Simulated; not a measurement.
**CH5 (doublet): correlated methods under varied settings at distance C1–H5 along a hydrogen transfer = 1.169 Å**

What do other methods and options give for CH5 (doublet) at this geometry, and how long do they take?

Program: an electronic-structure code, Gaussian basis. Level of theory: the settings change from run to run. These are calculated values, not measurements.

7 further runs of the same task are left out: 7 that didn't finish.

## Step 1: What is computed

The geometry derives from fragments relaxed apart (PBE0/def2-TZVP) and kept rigid, so it is no stationary point. A hydrogen atom is moved between rigid fragments.

6 atoms, charge 0, spin multiplicity 2.

Atoms are counted from 1 here; the program's logs count them from 0.

Bond lengths: C1–H2 1.090 Å, C1–H3 1.090 Å, C1–H4 1.090 Å, C1–H5 1.169 Å. Angles: H2–C1–H3 109.5°, H2–C1–H4 109.5°, H2–C1–H5 109.5°, H3–C1–H4 109.5°, H3–C1–H5 109.5°, H4–C1–H5 109.5°.

## Step 2: HF/def2-SVP

Contents of in.yaml:

```yaml
crystal:
  periodic: [false, false, false]
  atoms:
    - {symbol: C, position_ang: [-0.129663, 0.000000, 0.000000]}
    - {symbol: H, position_ang: [-0.492868, 1.027301, 0.000000]}
    - {symbol: H, position_ang: [-0.492868, -0.513650, 0.889668]}
    - {symbol: H, position_ang: [-0.492868, -0.513650, -0.889669]}
    - {symbol: H, position_ang: [1.039337, 0.000000, 0.000000]}
    - {symbol: H, position_ang: [1.984337, 0.000000, 0.000000]}
basis:
  gaussian: {orbitals: def2-SVP}
magnetization: {spin_polarized: false, initial_magnetization: 1}
hamiltonian: {xc: hf}
scf: {lower_state_search: off}
output: {forces: true, orbitals: {seedname: orbitals}}
```

Launch:

```bash
$ dft run in.yaml --threads 1 --pin off --events-out ev --progress --plain --max-ram 2393MiB
```

The program printed:

```text
Functional definition: HF
  name "HF"
  cite "Fock, Z. Phys. 61, 126 (1930) doi:10.1007/BF01340294"
  parent pbe
  exchange = exact_x
  correlation = 0
these checks for a lower state are left out or cut short: stability, starts, cluster_reference, orbital_swaps, neighbouring_geometries, increment
410 factors; integrals over basis functions are off by at most 1.1e-3 eV
mean field evaluation 1: about -1104.3067 eV, gradient 1.7e1 eV
mean field evaluation 2: about -1104.3071 eV, gradient 1.7e1 eV
mean field evaluation 4: about -1105.3330 eV, gradient 2.3e0 eV
mean field evaluation 8: about -1105.3826 eV, gradient 2.2e-3 eV
mean field -1105.38261067 eV, -40.6220616867 hartree, gradient 2.9e-6 eV, S^2 0.750000; 0 other end points of the search recorded, 0 dependent functions left out
the calculation of the forces begins
reference -1105.38261067 eV, -40.6220616867 hartree; 6, 5 occupied and 33, 34 virtual orbitals, 410 factors
Total energy: -1105.38261067 eV, -40.6220616867 hartree
Atom 0 at    -0.129663     0.000000     0.000000 Å, force    -0.741530     0.000018    -0.000000 eV/Å
Atom 1 at    -0.492868     1.027301     0.000000 Å, force     0.183351     0.061500    -0.000000 eV/Å
Atom 2 at    -0.492868    -0.513650     0.889668 Å, force     0.183345    -0.030759     0.053272 eV/Å
Atom 3 at    -0.492868    -0.513650    -0.889669 Å, force     0.183345    -0.030759    -0.053272 eV/Å
Atom 4 at     1.039337     0.000000     0.000000 Å, force    -2.568292    -0.000000     0.000000 eV/Å
Atom 5 at     1.984337     0.000000     0.000000 Å, force     2.759783    -0.000000    -0.000000 eV/Å
Dipole moment:    -0.136063    -0.000000    -0.000000 e Å
Checks for a lower state left out: stability, starts, cluster_reference, orbital_swaps, neighbouring_geometries, increment
```

Wall time 0.18 s (1 thread of Intel Xeon 6975P-C, shared host).

## Step 3: HF/cc-pVDZ

in.yaml, as its differences from that of step 2:

```diff
@@ -10,6 +10,5 @@
 basis:
-  gaussian: {orbitals: def2-SVP}
+  gaussian: {orbitals: cc-pVDZ}
 magnetization: {spin_polarized: false, initial_magnetization: 1}
 hamiltonian: {xc: hf}
-scf: {lower_state_search: off}
-output: {forces: true, orbitals: {seedname: orbitals}}
+output: {orbitals: {seedname: orbitals}}
```

Launched as before.

The program printed:

```text
Functional definition: HF
  name "HF"
  cite "Fock, Z. Phys. 61, 126 (1930) doi:10.1007/BF01340294"
  parent pbe
  exchange = exact_x
  correlation = 0
345 factors; integrals over basis functions are off by at most 1.4e-3 eV
mean field evaluation 1: about -1105.1435 eV, gradient 1.7e1 eV
mean field evaluation 2: about -1105.1433 eV, gradient 1.7e1 eV
mean field evaluation 4: about -1106.1504 eV, gradient 2.3e0 eV
mean field evaluation 8: about -1106.2006 eV, gradient 2.3e-3 eV
mean field -1106.20062739 eV, -40.6521232469 hartree, gradient 1.4e-5 eV, S^2 0.750000; 0 other end points of the search recorded, 0 dependent functions left out
reference -1106.20062739 eV, -40.6521232469 hartree; 6, 5 occupied and 33, 34 virtual orbitals, 345 factors
Total energy: -1106.20062739 eV, -40.6521232469 hartree
```

Run time: 0.12 s. Hardware: 1 thread of Intel Xeon 6975P-C, shared host.

## Step 4: BCCD on ROHF/cc-pVDZ

in.yaml, as its differences from that of step 3:

```diff
@@ -10,5 +10,4 @@
 basis:
-  gaussian: {orbitals: cc-pVDZ}
+  gaussian: {orbitals: cc-pVDZ, fitting: {mean_field: def2-universal-jkfit}}
 magnetization: {spin_polarized: false, initial_magnetization: 1}
-hamiltonian: {xc: hf}
-output: {orbitals: {seedname: orbitals}}
+correlation: {method: bccd, electrons: outside_noble_gas}
```

The command is unchanged.

The program printed, cut to the lines that bear on the results:

```text
Functional definition: HF
  name "HF"
  cite "Fock, Z. Phys. 61, 126 (1930) doi:10.1007/BF01340294"
  parent pbe
[...]
165 factors; integrals over basis functions are off by at most 3.2e-1 eV
[...]
mean field -1106.20070919 eV, -40.6521262530 hartree, gradient 2.2e-6 eV, S^2 0.750000; 0 other end points of the search recorded, 0 dependent functions left out
[...]
1 core orbitals not correlated: weight in the atoms' cores, before any rotation towards them, 1.000 or more for the frozen orbitals, at most 0.000 for the correlated occupied ones
reference -1106.20070919 eV, -40.6521262530 hartree; 5, 4 occupied and 33, 34 virtual orbitals, 165 factors
second order -4.71917011 eV of doubles, -0.09146684 eV of singles
cycle   1  -5.33768376 eV  change   -5.2e-1 eV  update   4.7e-2
[...]
cycle   9  -5.52051791 eV  change    3.3e-6 eV  update   4.8e-6
Total energy: -1111.72122710 eV, -40.8550015443 hartree
```

It took 0.54 s on 1 thread of Intel Xeon 6975P-C, shared host.

From the report: correlation -5.5205 eV; largest double amplitude 0.04.

## Step 5: CCSDT(Q)/B/STO-3G

in.yaml, as its differences from that of step 4:

```diff
@@ -10,4 +10,5 @@
 basis:
-  gaussian: {orbitals: cc-pVDZ, fitting: {mean_field: def2-universal-jkfit}}
+  gaussian: {orbitals: STO-3G, fitting: {mean_field: def2-universal-jkfit}}
 magnetization: {spin_polarized: false, initial_magnetization: 1}
-correlation: {method: bccd, electrons: outside_noble_gas}
+hamiltonian: {xc: {name: B3LYP}}
+correlation: {method: ccsdt_q_b, electrons: valence}
```

The command is unchanged.

The program printed, cut to the lines that bear on the results:

```text
Functional definition: B3LYP
  name "B3LYP"
  cite "Stephens, Devlin, Chabalowski & Frisch, J. Phys. Chem. 98, 11623 (1994) doi:10.1021/j100096a001"
  cite "Becke, Phys. Rev. A 38, 3098 (1988) doi:10.1103/PhysRevA.38.3098"
  cite "Lee, Yang & Parr, Phys. Rev. B 37, 785 (1988) doi:10.1103/PhysRevB.37.785"
  cite "Vosko, Wilk & Nusair, Can. J. Phys. 58, 1200 (1980) doi:10.1139/p80-159"
[...]
165 factors; integrals over basis functions are off by at most 4.7e-3 eV
[...]
mean field -1101.84785697 eV, -40.4921618844 hartree, gradient 7.0e-6 eV, S^2 0.750000; 0 other end points of the search recorded, 0 dependent functions left out
[...]
1 core orbitals not correlated: weight in the atoms' cores, before any rotation towards them, 1.000 or more for the frozen orbitals, at most 0.000 for the correlated occupied ones
reference -1092.38356980 eV, -40.1443557460 hartree; 5, 4 occupied and 4, 5 virtual orbitals, 165 factors
second order -1.65747487 eV of doubles, -0.14947785 eV of singles
cycle   1  -2.26434903 eV  change   -4.5e-1 eV  update   4.8e-2
[...]
cycle  10  -2.51461770 eV  change    1.1e-6 eV  update   7.2e-7
perturbative correction -0.00143662 eV, -0.0000527950 hartree
Total energy: -1094.89962413 eV, -40.2368190371 hartree
```

Wall time 1.6 s (1 thread of Intel Xeon 6975P-C, shared host).

From the report: correlation -2.5161 eV; T1 0.018; largest double amplitude 0.09. The orbitals are Kohn-Sham ones, so correlation energy and T1 don't compare with those on Hartree-Fock orbitals.

## Step 6: BCCD(T) on ROHF/STO-3G

in.yaml, as its differences from that of step 5:

```diff
@@ -10,5 +10,4 @@
 basis:
-  gaussian: {orbitals: STO-3G, fitting: {mean_field: def2-universal-jkfit}}
+  gaussian: {orbitals: STO-3G}
 magnetization: {spin_polarized: false, initial_magnetization: 1}
-hamiltonian: {xc: {name: B3LYP}}
-correlation: {method: ccsdt_q_b, electrons: valence}
+correlation: {method: bccd_t, electrons: valence}
```

The command is unchanged.

The program printed, cut to the lines that bear on the results:

```text
Functional definition: HF
  name "HF"
  cite "Fock, Z. Phys. 61, 126 (1930) doi:10.1007/BF01340294"
  parent pbe
[...]
129 factors; integrals over basis functions are off by at most 1.2e-5 eV
[...]
mean field -1092.45063078 eV, -40.1468201915 hartree, gradient 2.0e-6 eV, S^2 0.750000; 0 other end points of the search recorded, 0 dependent functions left out
1 core orbitals not correlated: weight in the atoms' cores, before any rotation towards them, 1.000 or more for the frozen orbitals, at most 0.000 for the correlated occupied ones
reference -1092.45063078 eV, -40.1468201915 hartree; 5, 4 occupied and 4, 5 virtual orbitals, 129 factors
second order -1.63620090 eV of doubles, -0.09952903 eV of singles
cycle   1  -2.20689545 eV  change   -4.7e-1 eV  update   5.0e-2
[...]
cycle   8  -2.44662529 eV  change    5.1e-6 eV  update   8.5e-6
perturbative correction -0.00576732 eV, -0.0002119450 hartree
Total energy: -1094.90302339 eV, -40.2369439575 hartree
```

Run time: 0.27 s. Hardware: 1 thread of Intel Xeon 6975P-C, shared host.

From the report: correlation -2.4524 eV; largest double amplitude 0.09.

## Step 7: CCSD(T) on ROHF/def2-mTZVP

in.yaml, as its differences from that of step 6:

```diff
@@ -10,4 +10,4 @@
 basis:
-  gaussian: {orbitals: STO-3G}
+  gaussian: {orbitals: def2-mTZVP, point_charges: [{charge: -1.00, position_ang: [4.826, -0.956, 0.535]}]}
 magnetization: {spin_polarized: false, initial_magnetization: 1}
-correlation: {method: bccd_t, electrons: valence}
+correlation: {method: ccsd_t, electrons: all}
```

Launched as before.

The program printed, cut to the lines that bear on the results:

```text
Functional definition: HF
  name "HF"
  cite "Fock, Z. Phys. 61, 126 (1930) doi:10.1007/BF01340294"
  parent pbe
[...]
358 factors; integrals over basis functions are off by at most 1.1e-3 eV
[...]
mean field -1106.32455020 eV, -40.6566773262 hartree, gradient 5.9e-6 eV, S^2 0.750000; 0 other end points of the search recorded, 0 dependent functions left out
reference -1106.32455020 eV, -40.6566773262 hartree; 6, 5 occupied and 28, 29 virtual orbitals, 358 factors
second order -4.54662473 eV of doubles, -0.08958100 eV of singles
cycle   1  -5.04859535 eV  change   -4.1e-1 eV  update   5.2e-2
[...]
cycle   9  -5.27166939 eV  change    2.0e-6 eV  update   5.5e-6
perturbative correction -0.11748703 eV, -0.0043175688 hartree
Total energy: -1111.71370663 eV, -40.8547251719 hartree
```

It took 0.48 s on 1 thread of Intel Xeon 6975P-C, shared host.

From the report: correlation -5.3892 eV; T1 0.018; largest double amplitude 0.04.

## Step 8: CCSDT(Q) on UHF/def2-mTZVP

in.yaml, as its differences from that of step 7:

```diff
@@ -10,4 +10,5 @@
 basis:
-  gaussian: {orbitals: def2-mTZVP, point_charges: [{charge: -1.00, position_ang: [4.826, -0.956, 0.535]}]}
-magnetization: {spin_polarized: false, initial_magnetization: 1}
-correlation: {method: ccsd_t, electrons: all}
+  gaussian: {orbitals: def2-mTZVP}
+magnetization: {spin_polarized: true, initial_magnetization: 1}
+correlation: {method: ccsdt_q, electrons: valence}
+scf: {lower_state_search: off}
```

Same command.

The program printed, cut to the lines that bear on the results:

```text
Functional definition: HF
  name "HF"
  cite "Fock, Z. Phys. 61, 126 (1930) doi:10.1007/BF01340294"
  parent pbe
[...]
613 factors; integrals over basis functions are off by at most 2.2e-7 eV
[...]
mean field -1106.55057039 eV, -40.6649834149 hartree, gradient 1.5e-6 eV, S^2 0.769790; 0 other end points of the search recorded, 0 dependent functions left out
1 core orbitals not correlated: weight in the atoms' cores, before any rotation towards them, 1.000 or more for the frozen orbitals, at most 0.000 for the correlated occupied ones
reference -1106.55057039 eV, -40.6649834149 hartree; 5, 4 occupied and 28, 29 virtual orbitals, 613 factors
second order -3.98321865 eV of doubles, -0.00000000 eV of singles
cycle   1  -4.39224023 eV  change   -4.1e-1 eV  update   5.9e-2
[...]
cycle  14  -4.74575069 eV  change    6.8e-7 eV  update   2.9e-7
perturbative correction -0.00090135 eV, -0.0000331240 hartree
Total energy: -1111.29722243 eV, -40.8394196602 hartree
Checks for a lower state left out: stability, starts, cluster_reference, orbital_swaps, neighbouring_geometries, increment
```

Run time: 9.5 s. Hardware: 1 thread of Intel Xeon 6975P-C, shared host.

From the report: ⟨S²⟩ of the determinant 0.770 (pure doublet: 0.75); correlation -4.7467 eV; T1 0.011; largest double amplitude 0.04.

## Step 9: The runs in one table

Where basis and cores are those of an earlier UCCSDT(Q)/cc-pVDZ run (-1111.8614 eV), and the state is the same kind, the miss against it is given.

```csv
level,correlated,functions,energy (eV),from UCCSDT(Q) (meV),time
HF/def2-SVP,,39,-1105.3826,,0.18 s
HF/cc-pVDZ,,39,-1106.2006,5660.8,0.12 s
BCCD on ROHF/cc-pVDZ,outside noble gas,39,-1111.7212,140.2,0.54 s
CCSDT(Q)/B/STO-3G (on B3LYP orbitals),valence,10,-1094.8996,,1.6 s
BCCD(T) on ROHF/STO-3G,valence,10,-1094.9030,,0.27 s
CCSD(T) on ROHF/def2-mTZVP (beside a point charge),all,34,-1111.7137,,0.48 s
CCSDT(Q) on UHF/def2-mTZVP,valence,34,-1111.2972,,9.5 s
```

## Step 10: Summary of results

| quantity | value |
| --- | --- |
| runs | 7 |
| quickest | HF/cc-pVDZ, 0.12 s |
| slowest | CCSDT(Q) on UHF/def2-mTZVP, 9.5 s |

**Reading.** Total energies in different bases, with other cores or another treatment of relativity can't be set against each other. CCSDT(Q) on UHF/def2-mTZVP took 79 times as long as HF/cc-pVDZ; the jobs differ in more than the method. Hartree-Fock, CASSCF and CASCI lack dynamic correlation by design.
